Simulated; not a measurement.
Q: ZnTe (zinc blende, space group No. 216) is relaxed with plane-wave PAW LDA. What lattice parameters of the conventional cell result?

A: a = 5.995 Å.

Q: Is it a metal or does it have a gap at this level?

A: A gap of 1.27 eV, direct.

Measured, for comparison: gap (eV) 2.43 [direct; static lattice; as given in Anna Miglio, Véronique Brousseau-Couture, Emile Godbout et al., npj Computational Materials (2020), arXiv:2011.12765] against 1.27 (no spin–orbit coupling); a (Å) 6.104 [room temperature; as given in Martin Albrecht, Beate Paulus, Hermann Stoll, Physical review. B, Condensed matter (1997), arXiv:cond-mat/9706128] against 5.995. The calculation is for a static lattice.

Space group F-43m (zinc blende). The cell was relaxed with LDA under the symmetry of its start; of distortions, only those at the zone centre were tested. Spin–orbit coupling is left out wherever it is not named.

Potentials: the later of the program's two PAW sets.
